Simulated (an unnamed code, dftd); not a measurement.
Species: NF₃, charge 0, singlet. NF3 (SMILES FN(F)F).
B3LYP-D3(BJ)/def2-TZVP minimum from the unnamed code:
```xyz
4

N     -0.0011     0.0133     0.4825
F      0.0003     1.2327    -0.1591
F      1.0712    -0.6215    -0.1057
F     -1.0707    -0.6215    -0.1104
```

Property: enthalpy of formation at 298 K (by atomisation, with harmonic B3LYP-D3(BJ) thermal terms and the atoms' measured values of the G2/97 table; no spin-orbit terms), in kcal/mol. UHF or UKS for unpaired electrons; spin-orbit terms are left out. Correlated methods leave the cores frozen. Rows without X2C or -DK are non-relativistic. CBS(X,Y): correlation extrapolated as X^-3, Hartree-Fock from the larger set (Q,5: extrapolated as (X+1)exp(-9√X)). A bracket is a step between two methods taken in the basis named. The functionals are non-relativistic, so their misses hold any scalar relativity. Double hybrids freeze cores in their MP2 part. 'core' is core correlation in cc-pwCVTZ, 'X2C' scalar relativity in cc-pVTZ-DK, both at CCSD(T).

Measured: -31.6 kcal/mol, -132.2 kJ/mol (G2/97 table in ASE (Curtiss et al.)); atomic spin-orbit terms, which the calculations lack, would raise the computed values.

```
level                                                                            program  enthalpy of formation at 298 K (kcal/mol)  error against that value
------------------------------------------------------------------------  --------------  -----------------------------------------  ------------------------
HF/cc-pVTZ                                                                       unnamed                                      137.5                     169.1
HF/cc-pVQZ                                                                       unnamed                                      136.6                     168.2
PBE-D3(BJ)/def2-TZVPD                                                    unnamed + dftd3                                      -72.4                     -40.8
B3LYP-D3(BJ)/def2-TZVPD                                                  unnamed + dftd3                                      -35.2                      -3.6
B2PLYP/def2-TZVPD                                                                unnamed                                      -29.9                       1.7
MP2/cc-pVQZ                                                                      unnamed                                      -42.8                     -11.2
MP2/CBS(cc-pVQZ,cc-pV5Z)                                                         unnamed                                      -49.8                     -18.2
CCSD/cc-pVTZ                                                                     unnamed                                       -3.5                      28.1
CCSD/cc-pVQZ                                                                     unnamed                                      -10.7                      20.9
CCSD(T)/cc-pVQZ                                                                  unnamed                                      -26.2                       5.4
CCSD(T)/CBS(cc-pVTZ,cc-pVQZ) + core + X2C                                        unnamed                                      -31.4                       0.2
CCSDT(Q)/cc-pVDZ                                                                 unnamed                                        8.5                      40.1
CCSD(T)/CBS(cc-pVQZ,cc-pV5Z) + [CCSDT(Q) - CCSD(T)]/cc-pVDZ + core + X2C         unnamed                                      -34.3                      -2.7
```

The highest level lies 2.7 kcal/mol below the tabulated value, which was not checked at its source. The missing atomic spin-orbit terms account for part of that, and the step beyond CCSD(T) is taken only in the small cc-pVDZ basis.
